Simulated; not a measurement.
## Property card for MgCu2

MgCu$_{2}$:
```xyz
6
Lattice="0.0000 3.4678 3.4678 3.4678 0.0000 3.4678 3.4678 3.4678 0.0000" Properties=species:S:1:pos:R:3 pbc="T T T"
Mg     3.4678     3.4678     3.4678
Mg     5.2017     5.2017     5.2017
Cu     2.6008     0.8669     2.6008
Cu     0.8669     0.8669     0.8669
Cu     0.8669     2.6008     2.6008
Cu     2.6008     2.6008     0.8669
```

Space group Fd-3m (No. 227), cubic Laves (MgCu2 type); conventional cell a = 6.936 Å, b = 6.936 Å, c = 6.936 Å, α = 90.00°, β = 90.00°, γ = 90.00°.

Method: DFT-PBEsol with PAW potentials. Structure relaxed to zero pressure with the same functional. Other levels are named where they apply.

Cell and energy:

```yaml
volume_per_atom: 13.90 Å³
density: 6.03 g/cm³
Formation energy from the elements (no fitted shifts): -0.13 eV/atom
```

Electronic structure:

```yaml
electronic_character: metallic (no gap)
Density of states at the Fermi level: 0.42 states/eV per atom (mean over ±0.08 eV)
```

Mechanics:

```yaml
Bulk modulus (Birch–Murnaghan fit): 1050 kbar
Pressure derivative B′: 4.6
Elastic constants (relaxed ions, GPa): C11 = 148, C12 = 83.2, C44 = 51.7
mechanical_stability: stable (all eigenvalues of C positive)
hill_bulk_and_shear_moduli: 105 and 43.0 GPa
Young's modulus: 114 GPa
Poisson's ratio: 0.32
debye_temperature_from_the_elastic_constants: 370 K
```

Phonons:

```yaml
highest_zone_centre_frequency: 314 cm⁻¹
zone_centre_stability: no imaginary mode at Γ
```

Measured values beside these (the calculation is for a static lattice, so differences also hold thermal and zero-point effects unless the basis says static lattice):

| quantity | measured | PBEsol | basis and source |
|---|---|---|---|
| ΔH_f (eV/atom) | -0.12 | -0.13 | room temperature; 298 K; as given in Amanda Wang, Ryan Kingsbury, Matthew McDermott et al., Scientific Reports (2021), doi:10.1038/s41598-021-94550-5 |

The first step of the workflow began from a Materials Project structure, measured or hypothetical; the Crystallography Open Database files this formula in space group No. 227, but the cells were not matched. Whether it is the stable phase at ambient conditions was not checked. The cell was relaxed with PBEsol under the symmetry of its start. No spin polarisation was allowed. As this level gives no gap, shear constants depend on the k-mesh and smearing (Fermi–Dirac, 0.1 eV here). As this level gives no gap, phonon frequencies hold no LO–TO term and depend on the k-mesh and smearing (Fermi–Dirac, 0.1 eV here). The references are the lowest solids computed at this level, not always the standard phases.

Potentials: the later of the program's two PAW sets.
